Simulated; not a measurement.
In the unnamed program at the r²SCAN level (PAW), Hf in the hcp (Mg type) structure (P6_3/mmc) relaxes to a = 3.198 Å, c = 5.046 Å. Hf has 12 nearest neighbours from 3.13 Å (anticuboctahedral).

Electronic character: metallic (no gap). Gap from r²SCAN with spin–orbit coupling: none (metallic).

The bulk modulus is 111 GPa. The relaxed-ion elastic constants in GPa are C11 = 188, C12 = 76.8, C13 = 65.4, C33 = 205, C44 = 58.9. The elastic constants imply a Debye temperature near 249 K. The highest mode at Γ lies at 100 cm⁻¹.

Measured, for comparison: V (Å³/atom) 22.30 [static lattice; 0 K; as given in K. Lejaeghere, V. Van Speybroeck, G. Van Oost et al., Critical reviews in solid state and materials sciences (2013), arXiv:1204.2733] against 22.35; B₀ (GPa) 110 [static lattice; 0 K; as given in Vázquez-Parga, Fernández-Martínez, Viñes, J. Chem. Theory Comput. (2023), doi:10.1021/acs.jctc.3c00612] against 111. The calculation is for a static lattice.

The r²SCAN relaxation kept the symmetry of its start; of distortions, only those at the zone centre were tested. No spin polarisation was allowed. As this level gives no gap, shear constants depend on the k-mesh and smearing (Fermi–Dirac, 0.1 eV here). As this level gives no gap, phonon frequencies hold no LO–TO term and depend on the k-mesh and smearing (Fermi–Dirac, 0.1 eV here). Axis ratios of metals converge slowly with the k-mesh, so a and c are less sure than the volume. Spin–orbit coupling is left out wherever it is not named.

Potentials: the earlier of the program's two PAW sets. The files were generated under PBE; for other functionals the program regenerates the frozen cores, and for LDA and PBEsol the local potential too.
